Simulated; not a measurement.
We consider rock-salt BaSe, described by Hartree–Fock (PAW).

Run with plane-wave cutoff 460 eV, 8×8×8 k mesh, Fermi–Dirac smearing 0.01 eV, scalar-relativistic PAW data made under PBE.

Energies at three volumes about the minimum:

```
V (Å³/atom)  E − E_lowest (meV/atom)
-----------  -----------------------
39.779                          2.02
40.678                          0.00
41.695                          2.63
```

Q: Fit a parabola by hand: where is the minimum, what lattice constant follows, and what is the bulk modulus?

A: Slopes: (0.00 − 2.02)/(40.678 − 39.779) = -2.247 and (2.63 − 0.00)/(41.695 − 40.678) = 2.586 meV/Å³. Curvature E″ = 2 × (2.586 − (-2.247))/(41.695 − 39.779) = 5.045 meV/Å⁶. From the middle of the first interval, the slope vanishes at V0 = 40.2285 − (-2.247)/5.045 = 40.674 Å³/atom. B = V0 E″ = 40.674 × 5.045 meV/Å³ × 0.1602 GPa per meV/Å³ = 32.9 GPa. With 8 atoms in the cube, a = (8 × 40.674)^(1/3) = 6.878 Å. The full Birch–Murnaghan fit to all volumes gives V0 = 40.654 Å³/atom and B0 = 33.1 GPa.

Measured, for comparison: lattice constant a 6.595 Å (room temperature, no zero-point or thermal correction; as tabulated in Lucero et al. (2012), arXiv:1111.4515).

Note: the cell is over a tenth larger than the published one: the level's own overestimate first of all, though another phase or state, or a fault of the published cell, is possible.
